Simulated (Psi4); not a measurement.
# CH3N (methanimine): SVWN5/cc-pVTZ

What is the vertical ionisation energy of CH3N (methanimine) at SVWN5/cc-pVTZ? 

The results are computed with Psi4 1.11.

1 further run of the same task is left out (set aside as unsound or not needed).

**What was measured.**

NIST CCCBDB quotes, for the gas: dipole moment 2 D.

How close the calculation comes is told below.

## Step 1: The molecule

The species is CH3N (5 atoms), meant as a singlet with charge 0. SMILES: `C=N`. Geometry: relaxed at PBE0-D4/def2-TZVP.

Bond lengths: C1–N2 1.261 Å, C1–H3 1.096 Å, C1–H4 1.092 Å, N2–H5 1.021 Å. Angles: C1–N2–H5 111.0°, N2–C1–H3 124.9°, N2–C1–H4 118.8°, H3–C1–H4 116.3°.

## Step 2: Energy and forces at SVWN5/cc-pVTZ

The input, input.inp:

```
memory 1600 MB

molecule m {
  C     -0.037200    -0.386500     0.038000
  N      0.623200     0.654300    -0.225900
  H     -1.090200    -0.400600     0.342700
  H      0.457500    -1.356900    -0.036200
  H      0.046700     1.489800    -0.118600
  symmetry c1
  no_reorient
  no_com
}

set basis cc-pVTZ
set puream true
set e_convergence 1e-09
set d_convergence 1e-08
set scf_type pk
set dft_radial_points 99
set dft_spherical_points 590

result, w = gradient('scf', dft_functional={"name": "SVWN5", "x_functionals": {"LDA_X": {}}, "c_functionals": {"LDA_C_VWN": {}}}, return_wfn=True)
oeprop(w, 'LOWDIN_CHARGES', 'MULLIKEN_CHARGES', 'WIBERG_LOWDIN_INDICES')
print_variables()
```

Started as:

```bash
$ psi4 -n 1 input.inp input.out
```

input.out:

```text
[...]
  Running in c1 symmetry.
[...]
  Nuclear repulsion =   33.051917185351492
[...]
  Multiplicity = 1
[...]
  Nalpha       = 8
  Nbeta        = 8
[...]
    Number of basis functions: 102
[...]
   @RKS iter   1:   -93.53658945450910   -1.19377e-01   7.88849e-03 DIIS/ADIIS
[...]
   @RKS iter  10:   -93.83505266663298   -1.30171e-11   7.49156e-09 DIIS
[...]
    Orbital Energies [Eh]
    ---------------------
    Doubly Occupied:
       1A    -13.858947     2A     -9.828054     3A     -0.827567
       4A     -0.560095     5A     -0.456285     6A     -0.383758
       7A     -0.312321     8A     -0.227435
[...]
  @RKS Final Energy:   -93.83505266663298
   => Energetics <=
    Nuclear Repulsion Energy =             33.0519171853514919
    One-Electron Energy =                -192.2990032560021803
    Two-Electron Energy =                  77.9388332136232975
    DFT Exchange-Correlation Energy =     -12.5267998096055955
    Empirical Dispersion Energy =           0.0000000000000000
    VV10 Nonlocal Energy =                  0.0000000000000000
    Total Energy =                        -93.8350526666329756
[...]
 Multipole Moments:
 ------------------------------------------------------------------------------------
     Multipole            Electronic (a.u.)      Nuclear  (a.u.)        Total (a.u.)
 ------------------------------------------------------------------------------------
 L = 1.  Multiply by 2.5417464519 to convert [e a0] to [Debye]
 Dipole X            :         -7.4193814            6.7145749           -0.7048065
 Dipole Y            :         -3.8992538            3.7669801           -0.1322737
 Dipole Z            :          2.4148882           -2.2022868            0.2126014
 Magnitude           :                                                    0.7479625
[...]
  -Total Gradient:
     Atom            X                  Y                   Z
    ------   -----------------  -----------------  -----------------
       1       -0.001736812761    -0.004133742304     0.000790944834
       2       -0.006339013940     0.005008466807     0.001476506159
       3        0.006676865496     0.000396244002    -0.001952669635
       4       -0.003302684376     0.006210700225     0.000514206555
       5        0.004701637629    -0.007480808890    -0.000829046209
[...]
  Mulliken Charges: (a.u.)
   Center  Symbol    Alpha    Beta     Spin     Total
       1     C     3.06334  3.06334  0.00000 -0.12668
       2     N     3.60382  3.60382  0.00000 -0.20764
       3     H     0.46403  0.46403  0.00000  0.07195
       4     H     0.44241  0.44241  0.00000  0.11518
       5     H     0.42640  0.42640  0.00000  0.14720
   Total alpha =  8.00000, Total beta =  8.00000, Total charge = -0.00000
  Lowdin Charges: (a.u.)
   Center  Symbol    Alpha    Beta     Spin     Total
       1     C     3.01745  3.01745  0.00000 -0.03490
[...]
```

Wall time 15 s (1 thread of Intel Xeon Platinum 8375C at 2.90GHz (Ice Lake), shared host); peak memory 0.65 GiB.

## Step 3: The doublet cation, same level

The input, input.in:

```
memory 1600 MB

molecule {
  1 2
  C
  N 1 1.26057
  H 1 1.096289 2 124.89042
  H 1 1.091746 3 116.2758 2 179.9989
  H 2 1.020748 1 110.97286 4 179.99943
  units angstrom
  symmetry c1
  no_reorient
  no_com
}

set basis cc-pVTZ
set reference uks
set puream true
set e_convergence 1e-09
set d_convergence 1e-08
set scf_type pk
set dft_radial_points 99
set dft_spherical_points 590
set maxiter 200

e_tot, wfn = gradient("scf", dft_functional={"name": "SVWN5", "x_functionals": {"LDA_X": {}}, "c_functionals": {"LDA_C_VWN": {}}}, return_wfn=True)
oeprop(wfn, "LOWDIN_CHARGES", "DIPOLE", "WIBERG_LOWDIN_INDICES")
```

Started as:

```bash
$ psi4 input.in input.out -n 1
```

input.out:

```text
[...]
  Running in c1 symmetry.
[...]
  Nuclear repulsion =   33.051912446804280
[...]
  Multiplicity = 2
[...]
  Nalpha       = 8
  Nbeta        = 7
[...]
    Number of basis functions: 102
[...]
   @UKS iter   1:   -93.34126879350731    7.59437e-02   4.83601e-03 DIIS/ADIIS
[...]
   @UKS iter  12:   -93.44662071327929   -7.10543e-13   9.55449e-10 DIIS
[...]
   @S^2 Observed:                7.551081428E-01
[...]
    Orbital Energies [Eh]
    ---------------------
    Alpha Occupied:
       1A    -14.263159     2A    -10.163453     3A     -1.184079
       4A     -0.891763     5A     -0.798408     6A     -0.725085
       7A     -0.649244     8A     -0.609464
    Alpha Virtual:
       9A     -0.387332    10A     -0.222332    11A     -0.172166
      12A     -0.138477    13A     -0.067127    14A      0.003207
      15A      0.015180    16A      0.035211    17A      0.059421
      18A      0.123278    19A      0.180949    20A      0.181865
      21A      0.198178    22A      0.198794    23A      0.218854
      24A      0.273947    25A      0.376275    26A      0.419087
[...]
  @UKS Final Energy:   -93.44662071327929
   => Energetics <=
    Nuclear Repulsion Energy =             33.0519124468042804
    One-Electron Energy =                -186.8350312899592609
    Two-Electron Energy =                  72.5169116305645360
    DFT Exchange-Correlation Energy =     -12.1804135006888625
    Empirical Dispersion Energy =           0.0000000000000000
    VV10 Nonlocal Energy =                  0.0000000000000000
    Total Energy =                        -93.4466207132792874
[...]
  -Total Gradient:
     Atom            X                  Y                   Z
    ------   -----------------  -----------------  -----------------
       1        0.000001659783     0.044911889986    -0.063195573644
       2       -0.000000676652    -0.033360164783     0.088990139905
       3       -0.000000185497    -0.017104002425     0.005223647840
       4       -0.000000236497     0.013449328252     0.013815913120
       5       -0.000000561210    -0.007896552367    -0.044833422786
[...]
 Multipole Moments:
 ------------------------------------------------------------------------------------
     Multipole            Electronic (a.u.)      Nuclear  (a.u.)        Total (a.u.)
 ------------------------------------------------------------------------------------
 L = 1.  Multiply by 2.5417464519 to convert [e a0] to [Debye]
 Dipole X            :          0.0000040            0.0000079            0.0000119
 Dipole Y            :         -0.2510557            0.7525340            0.5014783
 Dipole Z            :          0.7703609           -1.3154888           -0.5451279
 Magnitude           :                                                    0.7407057
[...]
```

Run time: 23 s. Hardware: 1 thread of Intel Xeon Platinum 8375C at 2.90GHz (Ice Lake), shared host; peak memory 0.65 GiB.

## Step 4: What came out

Level: SVWN5/cc-pVTZ.

| quantity | value |
| --- | --- |
| singlet CH3N: total energy | -93.83505 Eh |
| singlet CH3N: dipole moment | 1.90 D |
| singlet CH3N: HOMO energy | -6.19 eV |
| singlet CH3N: LUMO energy | -1.78 eV |
| singlet CH3N: HOMO–LUMO gap | 4.41 eV |
| singlet CH3N: largest force on an atom | 0.456 eV/Å |
| doublet cation: total energy | -93.44662 Eh |
| doublet cation: HOMO energy (highest over α and β) | -16.58 eV |
| doublet cation: LUMO energy (lowest over α and β) | -14.95 eV |
| doublet cation: ⟨S²⟩ | 0.755 |
| doublet cation: largest force on an atom | 4.887 eV/Å |
| vertical ionisation energy (to the doublet cation) | 10.570 eV |

**Reading.** The vertical ionisation energy comes to 10.57 eV (244 kcal/mol). The largest force (singlet CH3N) is 0.46 eV/Å: the shape isn't a stationary point for this species at this level. −ε(HOMO) before ionisation, 6.19 eV, is 4.38 eV below this ionisation energy. Mulliken charges (singlet CH3N) run from -0.21 on N2 to +0.15 on H5. At SVWN5/cc-pVTZ: Experiment gives 2.00 D for the dipole moment (NIST CCCBDB), so the computed value is 0.10 D (5 %) too low.
